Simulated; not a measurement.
Reaction: CH2O2 (SMILES O=CO) → HO (SMILES [OH], doublet) + CHO (SMILES [CH]=O, doublet) (the C-O bond breaks)
Each species at its own B3LYP-D3(BJ)/def2-TZVP minimum, one conformer.

Total energies in hartree. Open shells are spin-unrestricted; no spin-orbit coupling. Cores are frozen in correlated methods. No relativity.

| species | HF/cc-pVTZ | CCSD(T)/cc-pVTZ | HF/cc-pVQZ | CCSD(T)/cc-pVQZ | CCSD(T)/cc-pVDZ | CCSDT(Q)/cc-pVDZ |
|---|---|---|---|---|---|---|
| 1: CH2O2 (SMILES O=CO) | -188.84121 | -189.50180 | -188.85603 | -189.56158 | -189.30834 | -189.31046 |
| 2: HO (SMILES [OH], doublet) | -75.41896 | -75.63769 | -75.42557 | -75.66159 | -75.55935 | -75.55979 |
| 3: CHO (SMILES [CH]=O, doublet) | -113.29288 | -113.68392 | -113.30180 | -113.71777 | -113.57564 | -113.57742 |

Task: Work out the bond dissociation energy (enthalpy at 298 K, B3LYP-D3(BJ) rigid-rotor harmonic-oscillator terms) in kcal/mol: take Hartree-Fock from cc-pVQZ, extrapolate the CCSD(T) correlation energy as X^-3 (X = 3, 4), and add CCSDT(Q) - CCSD(T) in cc-pVDZ. The further terms named in the bracket sum to -0.00932 hartree. 1 hartree = 627.51 kcal/mol.

Result: 
Species 1: correlation (64·(-0.70555) - 27·(-0.66059))/37 = -0.73836; step -0.00212; E1 = -188.85603 + (-0.73836) + (-0.00212) = -189.59651
Species 2: correlation (64·(-0.23602) - 27·(-0.21873))/37 = -0.24864; step -0.00044; E2 = -75.42557 + (-0.24864) + (-0.00044) = -75.67465
Species 3: correlation (64·(-0.41597) - 27·(-0.39104))/37 = -0.43416; step -0.00178; E3 = -113.30180 + (-0.43416) + (-0.00178) = -113.73774
-1·E1 +1·E2 +1·E3 -0.00932 = 0.17480 hartree = 109.7 kcal/mol. From measured enthalpies of formation at 298 K: 109.9 kcal/mol (G2/97 table in ASE (Curtiss et al.)). The calculations leave out spin-orbit terms. The composite differs from it by -0.2 kcal/mol; core, relativistic and spin-orbit terms are not in it.
